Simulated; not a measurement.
**Rhombohedral A7 Bi: properties by level of theory**

Reference values: lattice constant a 4.533 Å (measured, low temperature, not corrected to a static lattice, hexagonal setting; as tabulated in Arnaud et al. (2016), arXiv:1602.08959); lattice parameter c 11.796 Å (measured, low temperature, no zero-point or thermal correction, hexagonal setting; as tabulated in Arnaud et al. (2016), arXiv:1602.08959).

| level (code) | lattice parameter a (Å) | c axis length (Å) |
|---|---|---|
| PBE+SOC | 4.638 | 12.349 |
| PBE-D3(BJ) | 4.533 | 11.654 |
| PBE-D4 | 4.530 | 11.646 |
| PBE0 | 4.498 | 12.442 |

Differences from the reference values (errors of the level alone only where the reference is corrected to a static lattice):

```
level       lattice constant a (%)  lattice parameter c (%)
----------  ----------------------  -----------------------
PBE+SOC                      +2.32                    +4.69
PBE-D3(BJ)                    0.00                    -1.20
PBE-D4                       -0.07                    -1.27
PBE0                         -0.77                    +5.48
```

Nearest: lattice constant a, not ranked (one source); lattice parameter c, not ranked (one source).

Caveats: the cell comes from a level without a dispersion term, which matters for the spacing of layers, chains or molecules (PBE+SOC, PBE0). The program's density-functional and Hartree–Fock values are scalar-relativistic unless marked +SOC, with PAW data made under PBE.

Differences are worked out from the printed values.

The computed numbers hold no vibrational or temperature effects.

The program is a first-principles code.
